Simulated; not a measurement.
**B₂H (quartet): trial inputs and their diagnosis**

3 inputs are run for B₂H (quartet) as typed; the log has to tell whether the result can be used and what must change.

Computed with an electronic-structure code, Gaussian basis. Level: the settings change from run to run.

17 further runs of the same task are left out: 1 for a mislabelled method, 5 that didn't finish, 11 set aside as unsound or not needed.

### 1 The system

The geometry is a PBE0/def2-TZVP stationary point (not a proven minimum) of the parent state, kept for this charge and spin.

3 atoms, charge 0, spin multiplicity 4.

Atoms are counted from 1 here; the program's logs count them from 0.

Bond lengths: B1–B2 1.523 Å, B1–H3 1.177 Å. Angles: B2–B1–H3 180.0°.

### 2 Try 1

Contents of in.yaml:

```yaml
crystal:
  periodic: [false, false, false]
  atoms:
    - {symbol: B, position_ang: [0.000000, 0.000000, 0.115089]}
    - {symbol: B, position_ang: [0.000000, 0.000000, -1.407623]}
    - {symbol: H, position_ang: [0.000000, 0.000000, 1.292533]}
basis:
  gaussian: {orbitals: def2-TZVPP}
magnetization: {spin_polarized: false, initial_magnetization: 3}
correlation: {method: ccsdtq, electrons: all}
```

Command:

```bash
> dft run in.yaml --threads 1 --pin off --events-out ev --progress --plain --max-ram 2393MiB
```

Log:

```text
Functional definition: HF
  name "HF"
  cite "Fock, Z. Phys. 61, 126 (1930) doi:10.1007/BF01340294"
  parent pbe
  exchange = exact_x
  correlation = 0
879 factors; integrals over basis functions are off by at most 2.4e-7 eV
mean field evaluation 1: about -1353.7241 eV, gradient 1.1e1 eV
mean field evaluation 2: about -1353.7268 eV, gradient 1.1e1 eV
mean field evaluation 4: about -1355.2735 eV, gradient 1.3e0 eV
mean field evaluation 8: about -1355.3204 eV, gradient 4.1e-3 eV
mean field evaluation 16: about -1355.3151 eV, gradient 2.9e-1 eV
mean field -1355.32035809 eV, -49.8071044906 hartree, gradient 5.3e-6 eV, S^2 3.750000; 0 other end points of the search recorded, 0 dependent functions left out
reference -1355.32035809 eV, -49.8071044906 hartree; 7, 4 occupied and 69, 72 virtual orbitals, 879 factors
Error: with its amplitudes the run needs 29.99 GiB of memory by its plan, which may be too low or too high, and 2.33 GiB are given
refused for memory
```

Run time: 1.9 s. Hardware: 1 thread of Arm Neoverse V2, shared host.

Diagnosis: The run was refused for memory. The method is too large for the memory allowed. Fix: freeze cores, shrink the basis or take a lower level.

### 3 Try 2

Contents of in.yaml:

```yaml
crystal:
  periodic: [false, false, false]
  atoms:
    - {symbol: B, position_ang: [0.000000, 0.000000, 0.217484]}
    - {symbol: B, position_ang: [0.000000, 0.000000, -2.659985]}
    - {symbol: H, position_ang: [0.000000, 0.000000, 2.442500]}
basis:
  gaussian: {orbitals: 6-31G, fitting: {mean_field: def2-universal-jkfit}}
magnetization: {spin_polarized: false, initial_magnetization: 3}
correlation: {active_space: {ras: {orbitals: [2, 3, 13], electrons: 7, max_holes: 2, max_particles: 2}, fixed_orbitals: true}}
scf: {lower_state_search: light}
```

Launched as before.

Log:

```text
Functional definition: HF
  name "HF"
  cite "Fock, Z. Phys. 61, 126 (1930) doi:10.1007/BF01340294"
  parent pbe
  exchange = exact_x
  correlation = 0
168 factors; integrals over basis functions are off by at most 1.5e-1 eV
mean field evaluation 1: about -1345.5482 eV, gradient 5.0e0 eV
mean field evaluation 2: about -1345.9964 eV, gradient 1.8e0 eV
mean field evaluation 4: about -1346.0843 eV, gradient 6.7e-1 eV
mean field evaluation 8: about -1346.0877 eV, gradient 8.8e-3 eV
mean field evaluation 16: about -1347.9227 eV, gradient 5.6e-2 eV
mean field evaluation 32: about -1347.8333 eV, gradient 1.5e0 eV
mean field evaluation 64: about -1347.9217 eV, gradient 1.5e-1 eV
mean field evaluation 96: about -1347.7845 eV, gradient 1.4e0 eV
mean field evaluation 128: about -1346.0877 eV, gradient 7.2e-2 eV
mean field -1347.93967828 eV, -49.5358695104 hartree, gradient 8.7e-7 eV, S^2 3.750000; 17 other end points of the search recorded, 0 dependent functions left out
reference -1347.93967828 eV, -49.5358695104 hartree; 7, 4 occupied and 13, 16 virtual orbitals, 168 factors
state -1350.30210380 eV, -49.6226870468 hartree
Total energy: -1350.30210380 eV, -49.6226870468 hartree
```

Wall time 0.72 s (1 thread of Arm Neoverse V2, shared host).

Diagnosis: The run converged, which proves nothing about the input. The coordinates are scaled by the bohr-ångström factor. The shortest distance is 2.23 Å, against 1.18 Å in the geometry of step 1. Its energy belongs to another geometry. To mend it, restore the coordinates in ångström.

### 4 Try 3

Contents of in.yaml:

```yaml
crystal:
  periodic: [false, false, false]
  atoms:
    - {symbol: B, position_ang: [0.000000, 0.000000, 0.115089]}
    - {symbol: B, position_ang: [0.000000, 0.000000, -1.407623]}
    - {symbol: H, position_ang: [0.000000, 0.000000, 1.292533]}
basis:
  gaussian: {orbitals: 6-31G}
magnetization: {spin_polarized: false, initial_magnetization: 3}
correlation: {method: ccsdt, electrons: all}
scf: {lower_state_search: light}
frozen_core: true
```

Launched as before.

Log:

```text
Error: YAML parse error: error: line 12 column 1: unknown field `frozen_core`, expected one of crystal, accuracy, basis, kpoints, hamiltonian, magnetization, projection, total_charge, correlation, batch, efield, external_charges, scf, relax, neb, saddle, md, ramp, phonons, dielectric, real_time, elastic, magnetic_configurations, gw, evaluate, workflow, output, checkpoint, execution
  --> <input>:12:1
   |
10 | correlation: {method: ccsdt, electrons: all}
11 | scf: {lower_state_search: light}
12 | frozen_core: true
   | ^ unknown field `frozen_core`, expected one of crystal, accuracy, basis, kpoints, hamiltonian, magnetization, projection, total_charge, correlation, batch, efield, external_charges, scf, relax, neb, saddle, md, ramp, phonons, dielectric, real_time, elastic, magnetic_configurations, gw, evaluate, workflow, output, checkpoint, execution
```

Run time: 0.03 s. Hardware: 1 thread of Arm Neoverse V2, shared host.

Diagnosis: The run was refused. The input holds a key that the program doesn't read here. To mend it, remove it or spell it as the reference does.

### 5 How the runs ended

| try | level | ended | cause | time |
| --- | --- | --- | --- | --- |
| 1 | CCSDTQ on ROHF/def2-TZVPP | out of memory | the method is too large for the memory allowed | 1.9 s |
| 2 | CISD/6-31G | converged | the coordinates are scaled by the bohr-ångström factor | 0.72 s |
| 3 | CCSDT on ROHF/6-31G | refused | the input holds a key that the program doesn't read here | 0.03 s |

1 out of memory, 1 converged, 1 refused. The input that converges on a wrong geometry or spin is the dangerous one: no error points at it, so geometry and ⟨S²⟩ have to be checked.
